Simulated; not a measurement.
# Lattice parameter a of some fcc solids

Method: r²SCAN-D4 (plane waves, PAW). Runs at this level warned that an interatomic distance lies near a switch of the dispersion term, which can move the cell. References are measured values corrected to a static lattice or taken at low temperature (these still hold zero-point motion). The table is a random draw of 6 from 12 solids with such references.

Values in Å.

| solid | reference | r²SCAN-D4 | error (%) |
|---|---|---|---|
| fcc Ag | 4.062 | 4.084 | +0.54 |
| fcc Pt | 3.913 | 3.931 | +0.46 |
| fcc Pd | 3.876 | 3.899 | +0.59 |
| fcc Ir | 3.831 | 3.836 | +0.13 |
| fcc Cu | 3.595 | 3.560 | -0.97 |
| fcc Al | 4.018 | 3.978 | -1.00 |

Over these 6 solids the mean error is -0.04 %, the mean absolute error 0.62 % (median 0.57 %), and the worst case fcc Al at -1.00 %; the value is above the reference in 4 of 6 cases. Over all 12 the mean error is +0.13 % and the mean absolute error 0.69 % (median 0.58 %).

All these references are brought to a static lattice.

Spin–orbit coupling is left out, also for the solids with elements from indium on (fcc Pt, fcc Ir); its size isn't shown.

Differences are worked out from the printed values.

The program's density-functional and Hartree–Fock values are scalar-relativistic unless marked +SOC, with PAW data made under PBE.

The program's runs of the tabulated crystals have no spin polarisation; fcc Ni, one of the 12, was run ferromagnetic. A magnetic state wasn't tried for fcc Pt, fcc Pd with meta-GGA or hybrid levels, which favour moments.

Of the class's solids with a reference value and a result at some level, none was set aside. At least 1 more with a reference value is held back for tests. Layered and molecular crystals are counted apart. The metals Ce to Yb are counted apart.

References as tabulated in Mejia-Rodriguez and Trickey (2018), arXiv:1807.09216; Csonka et al. (2009), arXiv:0903.4037.
